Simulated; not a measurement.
**AlNH (doublet): correlated methods under varied settings at distance Al1–N2 = 1.912 Å**

What do other methods and options give for AlNH (doublet) at this geometry, and how long do they take?

Method: the settings change from run to run; program: unnamed code, Gaussian basis.

23 further runs of the same task are left out: 2 for a known fault of the program, 17 that didn't finish, 4 set aside as unsound or not needed.

### Step 1. The geometry

The geometry derives from a PBE0/def2-TZVP stationary point (not a proven minimum). One bond is set to the value named and the two fragments are kept rigid.

3 atoms, charge 0, spin multiplicity 2.

Atoms are counted from 1 here; the program's logs count them from 0.

Bond lengths: Al1–N2 1.912 Å, Al1–H3 1.580 Å. Angles: N2–Al1–H3 180.0°.

As a file:

```
Al    0.0000    0.0000    0.1106
N     0.0000    0.0000   -1.8014
H     0.0000    0.0000    1.6907
```

### Step 2. NEVPT2(5,6)/6-31G

File in.yaml:

```yaml
crystal:
  periodic: [false, false, false]
  atoms:
    - {symbol: Al, position_ang: [0.000000, 0.000000, 0.110635]}
    - {symbol: N, position_ang: [0.000000, 0.000000, -1.801365]}
    - {symbol: H, position_ang: [0.000000, 0.000000, 1.690730]}
basis:
  gaussian: {orbitals: 6-31G, fitting: {mean_field: def2-universal-jkfit}}
magnetization: {spin_polarized: false, initial_magnetization: 1}
correlation: {method: sc_nevpt2, electrons: outside_noble_gas, active_space: {window: {electrons: 5, orbitals: 6}}}
output: {forces: true}
```

Run with:

```sh
> dft run in.yaml --threads 1 --pin off --events-out ev --progress --plain --max-ram 2393MiB
```

Log:

```text
Functional definition: HF
  name "HF"
  cite "Fock, Z. Phys. 61, 126 (1930) doi:10.1007/BF01340294"
  parent pbe
  exchange = exact_x
  correlation = 0
223 factors; integrals over basis functions are off by at most 9.0e-2 eV
mean field evaluation 1: about -8071.6057 eV, gradient 3.0e1 eV
mean field evaluation 2: about -8061.8868 eV, gradient 5.7e1 eV
mean field evaluation 4: about -8074.7105 eV, gradient 4.1e0 eV
mean field evaluation 8: about -8074.8921 eV, gradient 1.3e-2 eV
mean field evaluation 16: about -8072.6402 eV, gradient 5.3e0 eV
mean field evaluation 32: about -8073.0635 eV, gradient 2.9e-6 eV
mean field evaluation 64: about -8071.6622 eV, gradient 4.7e-1 eV
mean field -8074.89208644 eV, -296.7468108182 hartree, gradient 8.2e-6 eV, S^2 0.750000; 10 other end points of the search recorded, 0 dependent functions left out
reference -8074.89208644 eV, -296.7468108182 hartree; 11, 10 occupied and 13, 14 virtual orbitals, 223 factors
state -8077.64634756 eV, -296.8480280475 hartree
state -8077.64634756 eV, -296.8480280475 hartree; corrected -8079.09254681 eV, -296.9011748898 hartree
the calculation of the forces begins
Total energy: -8079.09254681 eV, -296.9011748898 hartree
Atom 0 at     0.000000     0.000000     0.110635 Å, force     0.000000     0.000000    -1.289686 eV/Å
Atom 1 at     0.000000     0.000000    -1.801365 Å, force    -0.000000    -0.000000     1.056445 eV/Å
Atom 2 at     0.000000     0.000000     1.690730 Å, force    -0.000000    -0.000000     0.233241 eV/Å
Dipole moment:     0.000000     0.000000     0.616066 e Å
```

Run time: 0.99 s. Hardware: 1 thread of Arm Neoverse V1, shared host.

From the report: 76 determinants; active occupations 1.92, 1.87, 0.98, 0.12, 0.08, 0.02.

### Step 3. MP2 on ROHF/def2-SVPD

File in.yaml:

```yaml
crystal:
  periodic: [false, false, false]
  atoms:
    - {symbol: Al, position_ang: [0.000000, 0.000000, 0.110635]}
    - {symbol: N, position_ang: [0.000000, 0.000000, -1.801365]}
    - {symbol: H, position_ang: [0.000000, 0.000000, 1.690730]}
basis:
  gaussian: {orbitals: def2-SVPD}
magnetization: {spin_polarized: false, initial_magnetization: 1}
correlation: {method: mp2, electrons: outside_noble_gas}
scf: {lower_state_search: full}
output: {forces: true}
```

The command is unchanged.

Log, cut to the lines that bear on the results:

```text
Functional definition: HF
  name "HF"
  cite "Fock, Z. Phys. 61, 126 (1930) doi:10.1007/BF01340294"
  parent pbe
[...]
485 factors; integrals over basis functions are off by at most 9.2e-4 eV
[...]
mean field -8072.96396380 eV, -296.6759536183 hartree, gradient 1.3e-6 eV, S^2 0.750000; 15 other end points of the search recorded, 0 dependent functions left out
[...]
unrestricted determinant -8073.60843160 eV, -296.6996373728 hartree, S^2 1.5436
6 core orbitals not correlated: weight in the atoms' cores, before any rotation towards them, 1.000 or more for the frozen orbitals, at most 0.000 for the correlated occupied ones
reference -8072.96396380 eV, -296.6759536183 hartree; 5, 4 occupied and 41, 42 virtual orbitals, 485 factors
second order -6.06326199 eV of doubles, -0.06629334 eV of singles
[...]
Total energy: -8079.09351914 eV, -296.9012106220 hartree
Atom 0 at     0.000000     0.000000     0.110635 Å, force     0.000000     0.000000    -3.075282 eV/Å
Atom 1 at     0.000000     0.000000    -1.801365 Å, force    -0.000000    -0.000000     3.197352 eV/Å
Atom 2 at     0.000000     0.000000     1.690730 Å, force     0.000000    -0.000000    -0.122070 eV/Å
Dipole moment:     0.000000    -0.000000     0.876513 e Å
```

It took 2.1 s on 1 thread of Arm Neoverse V1, shared host.

### Step 4. CCSDT(Q)/B/cc-pVDZ

File in.yaml:

```yaml
crystal:
  periodic: [false, false, false]
  atoms:
    - {symbol: Al, position_ang: [0.000000, 0.000000, 0.110635]}
    - {symbol: N, position_ang: [0.000000, 0.000000, -1.801365]}
    - {symbol: H, position_ang: [0.000000, 0.000000, 1.690730]}
basis:
  gaussian: {orbitals: cc-pVDZ}
magnetization: {spin_polarized: true, initial_magnetization: 1}
hamiltonian: {xc: {name: r2SCAN}}
correlation: {method: ccsdt_q_b, electrons: outside_noble_gas}
scf: {lower_state_search: full}
```

Same command.

Log, cut to the lines that bear on the results:

```text
Functional definition: r2SCAN
  name "r2SCAN"
  cite "Furness, Kaplan, Ning, Perdew & Sun, J. Phys. Chem. Lett. 11, 8208 (2020) doi:10.1021/acs.jpclett.0c02405"
  cite "Furness, Kaplan, Ning, Perdew & Sun, J. Phys. Chem. Lett. 11, 9248 (2020) doi:10.1021/acs.jpclett.0c03077"
  parent r2scan
[...]
660 factors; integrals over basis functions are off by at most 1.4e-7 eV
[...]
mean field -8097.36741174 eV, -297.5727637887 hartree, gradient 1.4e-6 eV, S^2 0.854488; 8 other end points of the search recorded, 0 dependent functions left out
6 core orbitals not correlated: weight in the atoms' cores, before any rotation towards them, 1.000 or more for the frozen orbitals, at most 0.000 for the correlated occupied ones
reference -8076.06916012 eV, -296.7900674782 hartree; 5, 4 occupied and 26, 27 virtual orbitals, 660 factors
second order -6.27409971 eV of doubles, -0.30598172 eV of singles
cycle   1  -5.95959104 eV  change    6.1e-1 eV  update   1.9e-1
[...]
cycle  29  -6.95270957 eV  change   -9.3e-8 eV  update   2.8e-7
perturbative correction -0.06187306 eV, -0.0022737932 hartree
Total energy: -8083.08374275 eV, -297.0478486353 hartree
```

Run time: 17 s. Hardware: 1 thread of Arm Neoverse V1, shared host.

From the report: ⟨S²⟩ of the determinant 0.854 (pure doublet: 0.75); correlation -7.0146 eV; T1 0.024; largest double amplitude 0.14. The orbitals are Kohn-Sham ones, so correlation energy and T1 don't compare with those on Hartree-Fock orbitals.

### Step 5. CCSD(T)/6-31++G**

File in.yaml:

```yaml
crystal:
  periodic: [false, false, false]
  atoms:
    - {symbol: Al, position_ang: [0.000000, 0.000000, 0.110635]}
    - {symbol: N, position_ang: [0.000000, 0.000000, -1.801365]}
    - {symbol: H, position_ang: [0.000000, 0.000000, 1.690730]}
basis:
  gaussian: {orbitals: "6-31++G**", point_charges: [{charge: -0.50, position_ang: [3.413, 0.989, 0.763]}]}
magnetization: {spin_polarized: false, initial_magnetization: 1}
hamiltonian: {xc: {name: B3LYP}}
correlation: {method: ccsd_t, electrons: outside_noble_gas}
scf: {lower_state_search: full}
output: {forces: true}
```

Launched as before.

Log, cut to the lines that bear on the results:

```text
Functional definition: B3LYP
  name "B3LYP"
  cite "Stephens, Devlin, Chabalowski & Frisch, J. Phys. Chem. 98, 11623 (1994) doi:10.1021/j100096a001"
  cite "Becke, Phys. Rev. A 38, 3098 (1988) doi:10.1103/PhysRevA.38.3098"
  cite "Lee, Yang & Parr, Phys. Rev. B 37, 785 (1988) doi:10.1103/PhysRevB.37.785"
  cite "Vosko, Wilk & Nusair, Can. J. Phys. 58, 1200 (1980) doi:10.1139/p80-159"
[...]
411 factors; integrals over basis functions are off by at most 1.2e-3 eV
[...]
mean field -8099.52157947 eV, -297.6519279928 hartree, gradient 6.6e-6 eV, S^2 0.750000; 8 other end points of the search recorded, 0 dependent functions left out
unrestricted determinant -8076.90283653 eV, -296.8207045211 hartree, S^2 1.5145
6 core orbitals not correlated: weight in the atoms' cores, before any rotation towards them, 1.000 or more for the frozen orbitals, at most 0.000 for the correlated occupied ones
reference -8075.85541679 eV, -296.7822125558 hartree; 5, 4 occupied and 37, 38 virtual orbitals, 411 factors
second order -6.42773285 eV of doubles, -0.36570166 eV of singles
cycle   1  -6.07653546 eV  change    7.0e-1 eV  update   1.8e-1
[...]
cycle  29  -6.65742675 eV  change    6.5e-9 eV  update   3.6e-8
perturbative correction -0.39363300 eV, -0.0144657460 hartree
[...]
Total energy: -8082.90647655 eV, -297.0413342223 hartree
Atom 0 at     0.000000     0.000000     0.110635 Å, force     0.505748     0.146553    -2.339679 eV/Å
Atom 1 at     0.000000     0.000000    -1.801365 Å, force    -0.164781    -0.047749     2.388495 eV/Å
Atom 2 at     0.000000     0.000000     1.690730 Å, force    -0.112688    -0.032654    -0.045324 eV/Å
Dipole moment:     0.108159     0.031341     0.894465 e Å
```

It took 18 s on 1 thread of Arm Neoverse V1, shared host.

From the report: correlation -7.0511 eV; T1 0.029; largest double amplitude 0.06. The orbitals are Kohn-Sham ones, so correlation energy and T1 don't compare with those on Hartree-Fock orbitals.

### Step 6. MP2 on UHF/def2-SVPD

File in.yaml:

```yaml
crystal:
  periodic: [false, false, false]
  atoms:
    - {symbol: Al, position_ang: [0.000000, 0.000000, 0.110635]}
    - {symbol: N, position_ang: [0.000000, 0.000000, -1.801365]}
    - {symbol: H, position_ang: [0.000000, 0.000000, 1.690730]}
basis:
  gaussian: {orbitals: def2-SVPD}
magnetization: {spin_polarized: true, initial_magnetization: 1}
hamiltonian: {pseudopotentials: {relativity: none}}
correlation: {method: mp2, electrons: outside_noble_gas}
```

Launched as before.

Log, cut to the lines that bear on the results:

```text
Functional definition: HF
  name "HF"
  cite "Fock, Z. Phys. 61, 126 (1930) doi:10.1007/BF01340294"
  parent pbe
[...]
485 factors; integrals over basis functions are off by at most 9.2e-4 eV
[...]
mean field -8073.60843160 eV, -296.6996373730 hartree, gradient 2.7e-6 eV, S^2 1.543572; 14 other end points of the search recorded, 0 dependent functions left out
6 core orbitals not correlated: weight in the atoms' cores, before any rotation towards them, 1.000 or more for the frozen orbitals, at most 0.000 for the correlated occupied ones
reference -8073.60843160 eV, -296.6996373730 hartree; 5, 4 occupied and 41, 42 virtual orbitals, 485 factors
second order -4.60642232 eV of doubles, -0.00000000 eV of singles
Total energy: -8078.21485392 eV, -296.8689202707 hartree
```

Run time: 4 s. Hardware: 1 thread of Arm Neoverse V1, shared host.

From the report: ⟨S²⟩ of the determinant 1.544 (pure doublet: 0.75). The determinant is far from a pure spin state, so its energy mixes those of several spin states (harmless only where they are near-degenerate, as at dissociation).

(Part 1 of 2 ends here.)
